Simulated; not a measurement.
**N₂H₃ (quartet): correlated methods under varied settings at distance N1–H4 along a hydrogen transfer = 0.942 Å**

What do other methods and options give for N₂H₃ (quartet) at this geometry, and how long do they take?

Computed with an electronic-structure code, Gaussian basis. Level: the settings change from run to run.

7 further runs of the same task are left out: 6 that didn't finish, 1 set aside as unsound or not needed.

### Step 1. What is computed

The geometry derives from fragments relaxed apart (PBE0/def2-TZVP) and kept rigid, so it is no stationary point. A hydrogen atom is moved between rigid fragments.

5 atoms, charge 0, spin multiplicity 4.

Atoms are counted from 1 here; the program's logs count them from 0.

Bond lengths: N1–H2 1.012 Å, N1–H3 1.012 Å, N1–H4 0.942 Å. Angles: H2–N1–H3 107.1°, H2–N1–H4 107.1°, H3–N1–H4 107.1°.

### Step 2. MP2 on ROHF/STO-3G

in.yaml

```yaml
crystal:
  periodic: [false, false, false]
  atoms:
    - {symbol: N, position_ang: [-1.195010, -0.018366, -0.028586]}
    - {symbol: H, position_ang: [-1.492289, 0.949467, -0.028586]}
    - {symbol: H, position_ang: [-1.492289, -0.420665, 0.851673]}
    - {symbol: H, position_ang: [-0.253010, -0.018366, -0.028587]}
    - {symbol: N, position_ang: [1.427990, -0.018365, -0.028587]}
basis:
  gaussian: {orbitals: STO-3G}
magnetization: {spin_polarized: false, initial_magnetization: 3}
correlation: {method: mp2, electrons: valence}
scf: {lower_state_search: off}
```

The run is started by

```sh
$ dft run in.yaml --threads 1 --pin off --events-out ev --progress --plain --max-ram 2393MiB
```

What it wrote:

```text
Functional definition: HF
  name "HF"
  cite "Fock, Z. Phys. 61, 126 (1930) doi:10.1007/BF01340294"
  parent pbe
  exchange = exact_x
  correlation = 0
these checks for a lower state are left out or cut short: stability, starts, cluster_reference, orbital_swaps, neighbouring_geometries, increment
164 factors; integrals over basis functions are off by at most 3.6e-5 eV
mean field evaluation 1: about -2969.2060 eV, gradient 1.2e1 eV
mean field evaluation 2: about -2969.2627 eV, gradient 1.2e1 eV
mean field evaluation 4: about -2970.0700 eV, gradient 1.0e0 eV
mean field evaluation 8: about -2970.0879 eV, gradient 9.7e-5 eV
mean field -2970.08794181 eV, -109.1487186637 hartree, gradient 1.8e-6 eV, S^2 3.750000; 0 other end points of the search recorded, 0 dependent functions left out
2 core orbitals not correlated: weight in the atoms' cores, before any rotation towards them, 1.000 or more for the frozen orbitals, at most 0.000 for the correlated occupied ones
reference -2970.08794181 eV, -109.1487186637 hartree; 8, 5 occupied and 3, 6 virtual orbitals, 164 factors
second order -1.24084601 eV of doubles, -0.01111064 eV of singles
Total energy: -2971.33989846 eV, -109.1947272219 hartree
Checks for a lower state left out: stability, starts, cluster_reference, orbital_swaps, neighbouring_geometries, increment
```

Run time: 0.15 s. Hardware: 1 thread of Intel Xeon Platinum 8259CL at 2.50GHz, shared host.

### Step 3. CISDTQ/STO-3G

in.yaml, as its differences from that of step 2:

```diff
@@ -11,3 +11,3 @@
 magnetization: {spin_polarized: false, initial_magnetization: 3}
-correlation: {method: mp2, electrons: valence}
+correlation: {active_space: {ras: {orbitals: [7, 3, 3], electrons: 17, max_holes: 4, max_particles: 4}, fixed_orbitals: true}}
 scf: {lower_state_search: off}
```

Launched as before.

What it wrote:

```text
Functional definition: HF
  name "HF"
  cite "Fock, Z. Phys. 61, 126 (1930) doi:10.1007/BF01340294"
  parent pbe
  exchange = exact_x
  correlation = 0
these checks for a lower state are left out or cut short: stability, starts, cluster_reference, orbital_swaps, neighbouring_geometries, increment
164 factors; integrals over basis functions are off by at most 3.6e-5 eV
mean field evaluation 1: about -2969.2060 eV, gradient 1.2e1 eV
mean field evaluation 2: about -2969.2627 eV, gradient 1.2e1 eV
mean field evaluation 4: about -2970.0700 eV, gradient 1.0e0 eV
mean field evaluation 8: about -2970.0879 eV, gradient 9.7e-5 eV
mean field -2970.08794181 eV, -109.1487186637 hartree, gradient 1.8e-6 eV, S^2 3.750000; 0 other end points of the search recorded, 0 dependent functions left out
reference -2970.08794181 eV, -109.1487186637 hartree; 10, 7 occupied and 3, 6 virtual orbitals, 164 factors
state -2971.81279326 eV, -109.2121057851 hartree
Total energy: -2971.81279326 eV, -109.2121057851 hartree
Checks for a lower state left out: stability, starts, cluster_reference, orbital_swaps, neighbouring_geometries, increment
```

Run time: 1.6 s. Hardware: 1 thread of Intel Xeon Platinum 8259CL at 2.50GHz, shared host.

From the report: 86,099 determinants.

### Step 4. CASSCF(5,9)/6-31G

in.yaml, as its differences from that of step 3:

```diff
@@ -9,5 +9,6 @@
 basis:
-  gaussian: {orbitals: STO-3G}
+  gaussian: {orbitals: 6-31G}
 magnetization: {spin_polarized: false, initial_magnetization: 3}
-correlation: {active_space: {ras: {orbitals: [7, 3, 3], electrons: 17, max_holes: 4, max_particles: 4}, fixed_orbitals: true}}
+correlation: {active_space: {window: {electrons: 5, orbitals: 9}, states: [{multiplicity: 4, weights: [0.5, 1]}]}}
 scf: {lower_state_search: off}
+output: {forces: true}
```

Same command.

What it wrote (excerpt; [...] marks lines left out):

```text
Functional definition: HF
  name "HF"
  cite "Fock, Z. Phys. 61, 126 (1930) doi:10.1007/BF01340294"
  parent pbe
[...]
564 factors; integrals over basis functions are off by at most 6.6e-8 eV
[...]
mean field -3007.40943945 eV, -110.5202584043 hartree, gradient 8.2e-6 eV, S^2 3.750000; 0 other end points of the search recorded, 0 dependent functions left out
reference -3007.40943945 eV, -110.5202584043 hartree; 10, 7 occupied and 14, 17 virtual orbitals, 564 factors
state -3007.52357434 eV, -110.5244527843 hartree
state -3002.95770564 eV, -110.3566602045 hartree
[...]
Total energy: -3004.47966187 eV, -110.4125910644 hartree
Atom 0 at    -1.195010    -0.018366    -0.028586 Å, force    -5.966829     2.156853     3.357168 eV/Å
Atom 1 at    -1.492289     0.949467    -0.028586 Å, force    -0.638844    -0.427200    -1.175815 eV/Å
Atom 2 at    -1.492289    -0.420665     0.851673 Å, force    -0.638844    -0.891848    -0.877296 eV/Å
Atom 3 at    -0.253010    -0.018366    -0.028587 Å, force     6.582815    -0.859101    -1.337203 eV/Å
Atom 4 at     1.427990    -0.018365    -0.028587 Å, force     0.661702     0.021296     0.033147 eV/Å
Dipole moment:    -1.159734     0.192927     0.300294 e Å
Checks for a lower state left out: stability, starts, cluster_reference, orbital_swaps, neighbouring_geometries, increment
```

Run time: 4.3 s. Hardware: 1 thread of Intel Xeon Platinum 8259CL at 2.50GHz, shared host.

From the report: 1,134 determinants; active occupations (of the averaged states) 1.62, 1.32, 0.99, 0.99, 0.04, 0.01, 0.01, 0.01, 0.00.

### Step 5. BCCD/STO-3G

in.yaml, as its differences from that of step 4:

```diff
@@ -9,6 +9,7 @@
 basis:
-  gaussian: {orbitals: 6-31G}
+  gaussian: {orbitals: STO-3G}
 magnetization: {spin_polarized: false, initial_magnetization: 3}
-correlation: {active_space: {window: {electrons: 5, orbitals: 9}, states: [{multiplicity: 4, weights: [0.5, 1]}]}}
+hamiltonian: {xc: {name: PBE0}}
+correlation: {method: bccd, electrons: valence}
+accuracy: high
 scf: {lower_state_search: off}
-output: {forces: true}
```

The command is unchanged.

What it wrote (excerpt; [...] marks lines left out):

```text
Functional definition: PBE0
  name "PBE0"
  cite "Adamo & Barone, J. Chem. Phys. 110, 6158 (1999) doi:10.1063/1.478522"
  cite "Perdew, Burke & Ernzerhof, Phys. Rev. Lett. 77, 3865 (1996) doi:10.1103/PhysRevLett.77.3865"
  parent pbe
[...]
201 factors; integrals over basis functions are off by at most 2.1e-8 eV
[...]
mean field -2980.99421528 eV, -109.5495168210 hartree, gradient 4.9e-8 eV, S^2 3.750000; 0 other end points of the search recorded, 0 dependent functions left out
2 core orbitals not correlated: weight in the atoms' cores, before any rotation towards them, 1.000 or more for the frozen orbitals, at most 0.000 for the correlated occupied ones
reference -2969.95841725 eV, -109.1439587240 hartree; 8, 5 occupied and 3, 6 virtual orbitals, 201 factors
second order -1.27426983 eV of doubles, -0.09899262 eV of singles
cycle   1  -1.69595133 eV  change   -3.2e-1 eV  update   3.7e-2
[...]
cycle  20  -1.83737799 eV  change   -1.2e-9 eV  update  7.9e-10
Total energy: -2971.79579524 eV, -109.2114811195 hartree
Checks for a lower state left out: stability, starts, cluster_reference, orbital_swaps, neighbouring_geometries, increment
```

It took 2.6 s on 1 thread of Intel Xeon Platinum 8259CL at 2.50GHz, shared host.

From the report: correlation -1.8374 eV; largest double amplitude 0.07.

### Step 6. MP2 on ROHF/cc-pVDZ

in.yaml, as its differences from that of step 5:

```diff
@@ -9,7 +9,5 @@
 basis:
-  gaussian: {orbitals: STO-3G}
+  gaussian: {orbitals: cc-pVDZ}
 magnetization: {spin_polarized: false, initial_magnetization: 3}
-hamiltonian: {xc: {name: PBE0}}
-correlation: {method: bccd, electrons: valence}
+correlation: {method: mp2, electrons: outside_noble_gas}
 accuracy: high
-scf: {lower_state_search: off}
```

The command is unchanged.

What it wrote:

```text
Functional definition: HF
  name "HF"
  cite "Fock, Z. Phys. 61, 126 (1930) doi:10.1007/BF01340294"
  parent pbe
  exchange = exact_x
  correlation = 0
914 factors; integrals over basis functions are off by at most 3.6e-9 eV
mean field evaluation 1: about -3005.7499 eV, gradient 3.0e1 eV
mean field evaluation 2: about -3005.7880 eV, gradient 3.0e1 eV
mean field evaluation 4: about -3008.4615 eV, gradient 2.7e0 eV
mean field evaluation 8: about -3008.5162 eV, gradient 3.3e-1 eV
mean field evaluation 16: about -3008.5173 eV, gradient 2.6e-7 eV
mean field -3008.51727387 eV, -110.5609705686 hartree, gradient 1.1e-8 eV, S^2 3.750000; 0 other end points of the search recorded, 0 dependent functions left out
mean field evaluation 32: about -3008.6089 eV, gradient 4.2e-4 eV
2 core orbitals not correlated: weight in the atoms' cores, before any rotation towards them, 1.000 or more for the frozen orbitals, at most 0.000 for the correlated occupied ones
reference -3008.51727387 eV, -110.5609705686 hartree; 8, 5 occupied and 33, 36 virtual orbitals, 914 factors
second order -7.08976111 eV of doubles, -0.05734722 eV of singles
Total energy: -3015.66438220 eV, -110.8236219551 hartree
```

Run time: 1.4 s. Hardware: 1 thread of Intel Xeon Platinum 8259CL at 2.50GHz, shared host.

### Step 7. CCSD(T) on UHF/cc-pVDZ

in.yaml, as its differences from that of step 6:

```diff
@@ -10,4 +10,4 @@
   gaussian: {orbitals: cc-pVDZ}
-magnetization: {spin_polarized: false, initial_magnetization: 3}
-correlation: {method: mp2, electrons: outside_noble_gas}
-accuracy: high
+magnetization: {spin_polarized: true, initial_magnetization: 3}
+correlation: {method: ccsd_t, electrons: outside_noble_gas}
+scf: {omitted_lower_state_checks: [cluster_reference]}
```

Same command.

What it wrote (excerpt; [...] marks lines left out):

```text
Functional definition: HF
  name "HF"
  cite "Fock, Z. Phys. 61, 126 (1930) doi:10.1007/BF01340294"
  parent pbe
[...]
400 factors; integrals over basis functions are off by at most 1.4e-3 eV
[...]
mean field -3008.60887634 eV, -110.5643368973 hartree, gradient 3.0e-6 eV, S^2 3.756143; 0 other end points of the search recorded, 0 dependent functions left out
2 core orbitals not correlated: weight in the atoms' cores, before any rotation towards them, 1.000 or more for the frozen orbitals, at most 0.000 for the correlated occupied ones
reference -3008.60887634 eV, -110.5643368973 hartree; 8, 5 occupied and 33, 36 virtual orbitals, 400 factors
second order -7.07262417 eV of doubles, -0.00000000 eV of singles
cycle   1  -7.71014071 eV  change   -6.4e-1 eV  update   4.7e-2
[...]
cycle  10  -7.93997301 eV  change   -2.6e-6 eV  update   1.2e-5
perturbative correction -0.13130082 eV, -0.0048252161 hartree
Total energy: -3016.68015017 eV, -110.8609507396 hartree
Checks for a lower state left out: cluster_reference
```

Wall time 2 s (1 thread of Intel Xeon Platinum 8259CL at 2.50GHz, shared host).

From the report: ⟨S²⟩ of the determinant 3.756 (pure quartet: 3.75); correlation -8.0713 eV; T1 0.008; largest double amplitude 0.04.

### Step 8. CCSD(T)/STO-3G

in.yaml, as its differences from that of step 7:

```diff
@@ -9,5 +9,6 @@
 basis:
-  gaussian: {orbitals: cc-pVDZ}
+  gaussian: {orbitals: STO-3G, fitting: {mean_field: def2-universal-jkfit}, point_charges: [{charge: 1.00, position_ang: [4.884, 0.800, 0.876]}]}
 magnetization: {spin_polarized: true, initial_magnetization: 3}
-correlation: {method: ccsd_t, electrons: outside_noble_gas}
-scf: {omitted_lower_state_checks: [cluster_reference]}
+hamiltonian: {xc: {name: PBE}}
+correlation: {method: ccsd_t, electrons: all}
+output: {forces: true}
```

The command is unchanged.

What it wrote (excerpt; [...] marks lines left out):

```text
Functional definition: PBE
  name "PBE"
  cite "Perdew, Burke & Ernzerhof, Phys. Rev. Lett. 77, 3865 (1996) doi:10.1103/PhysRevLett.77.3865"
  parent pbe
[...]
208 factors; integrals over basis functions are off by at most 4.4e-3 eV
[...]
mean field -2979.96091730 eV, -109.5115438206 hartree, gradient 9.7e-7 eV, S^2 3.751091; 3 other end points of the search recorded, 0 dependent functions left out
reference -2969.18451292 eV, -109.1155182642 hartree; 10, 7 occupied and 3, 6 virtual orbitals, 208 factors
second order -1.43404047 eV of doubles, -0.50800928 eV of singles
cycle   1  -2.29332888 eV  change   -3.4e-1 eV  update   5.7e-2
[...]
cycle  11  -2.53719470 eV  change    4.5e-7 eV  update   1.4e-6
perturbative correction -0.00781325 eV, -0.0002871317 hartree
[...]
Total energy: -2971.72952087 eV, -109.2090455815 hartree
Atom 0 at    -1.195010    -0.018366    -0.028586 Å, force    -6.573540    -1.452408    -2.264239 eV/Å
Atom 1 at    -1.492289     0.949467    -0.028586 Å, force    -0.617460     1.960482     0.235839 eV/Å
Atom 2 at    -1.492289    -0.420665     0.851673 Å, force    -0.616298    -0.602520     1.878263 eV/Å
Atom 3 at    -0.253010    -0.018366    -0.028587 Å, force     6.127509     0.095977     0.154303 eV/Å
Atom 4 at     1.427990    -0.018365    -0.028587 Å, force     1.661901     0.003599     0.005173 eV/Å
Dipole moment:     0.138268     0.172402     0.271961 e Å
```

Wall time 2.7 s (1 thread of Intel Xeon Platinum 8259CL at 2.50GHz, shared host).

From the report: ⟨S²⟩ of the determinant 3.751 (pure quartet: 3.75); correlation -2.5450 eV; T1 0.046; largest double amplitude 0.07. The orbitals are Kohn-Sham ones, so correlation energy and T1 don't compare with those on Hartree-Fock orbitals.

### Step 9. BCCD(T) on UHF/cc-pVDZ

in.yaml, as its differences from that of step 8:

```diff
@@ -9,6 +9,5 @@
 basis:
-  gaussian: {orbitals: STO-3G, fitting: {mean_field: def2-universal-jkfit}, point_charges: [{charge: 1.00, position_ang: [4.884, 0.800, 0.876]}]}
+  gaussian: {orbitals: cc-pVDZ}
 magnetization: {spin_polarized: true, initial_magnetization: 3}
-hamiltonian: {xc: {name: PBE}}
-correlation: {method: ccsd_t, electrons: all}
-output: {forces: true}
+correlation: {method: bccd_t, electrons: all}
+scf: {lower_state_search: off}
```

Same command.

What it wrote (excerpt; [...] marks lines left out):

```text
Functional definition: HF
  name "HF"
  cite "Fock, Z. Phys. 61, 126 (1930) doi:10.1007/BF01340294"
  parent pbe
[...]
400 factors; integrals over basis functions are off by at most 1.4e-3 eV
[...]
mean field -3008.60887634 eV, -110.5643368973 hartree, gradient 3.0e-6 eV, S^2 3.756143; 0 other end points of the search recorded, 0 dependent functions left out
reference -3008.60887634 eV, -110.5643368973 hartree; 10, 7 occupied and 33, 36 virtual orbitals, 400 factors
second order -7.19257025 eV of doubles, -0.00000000 eV of singles
cycle   1  -7.82606286 eV  change   -6.3e-1 eV  update   4.7e-2
[...]
cycle  10  -8.04402919 eV  change   -2.4e-6 eV  update   1.3e-5
perturbative correction -0.13740590 eV, -0.0050495738 hartree
Total energy: -3016.79031144 eV, -110.8649990915 hartree
Checks for a lower state left out: stability, starts, cluster_reference, orbital_swaps, neighbouring_geometries, increment
```

It took 4.6 s on 1 thread of Intel Xeon Platinum 8259CL at 2.50GHz, shared host.

From the report: ⟨S²⟩ of the determinant 3.756 (pure quartet: 3.75); correlation -8.1814 eV; largest double amplitude 0.04.

### Step 10. All runs side by side

Where basis and cores are those of an earlier UCCSDT(Q)/cc-pVDZ run (-3016.7023 eV), and the state is the same kind, the miss against it is given.

| level | correlated | functions | energy (eV) | from UCCSDT(Q) (meV) | time |
| --- | --- | --- | --- | --- | --- |
| MP2 on ROHF/STO-3G | valence | 13 | -2971.3399 |  | 0.15 s |
| CISDTQ/STO-3G | all | 13 | -2971.8128 |  | 1.6 s |
| CASSCF(5,9)/6-31G (mean of several states) |  | 24 | -3004.4797 |  | 4.3 s |
| BCCD/STO-3G (on PBE0 orbitals) | valence | 13 | -2971.7958 |  | 2.6 s |
| MP2 on ROHF/cc-pVDZ | outside noble gas | 43 | -3015.6644 | 1038.0 | 1.4 s |
| CCSD(T) on UHF/cc-pVDZ | outside noble gas | 43 | -3016.6802 | 22.2 | 2 s |
| CCSD(T)/STO-3G (beside a point charge, on PBE orbitals) | all | 13 | -2971.7295 |  | 2.7 s |
| BCCD(T) on UHF/cc-pVDZ | all | 43 | -3016.7903 |  | 4.6 s |

### Step 11. What came out

| quantity | value |
| --- | --- |
| runs | 8 |
| quickest | MP2 on ROHF/STO-3G, 0.15 s |
| slowest | BCCD(T) on UHF/cc-pVDZ, 4.6 s |

Total energies in different bases, with other cores or another treatment of relativity can't be set against each other. BCCD(T) on UHF/cc-pVDZ took 31 times as long as MP2 on ROHF/STO-3G; the jobs differ in more than the method. Among the correlated runs with a miss given, it spans +22 to +1038 meV.
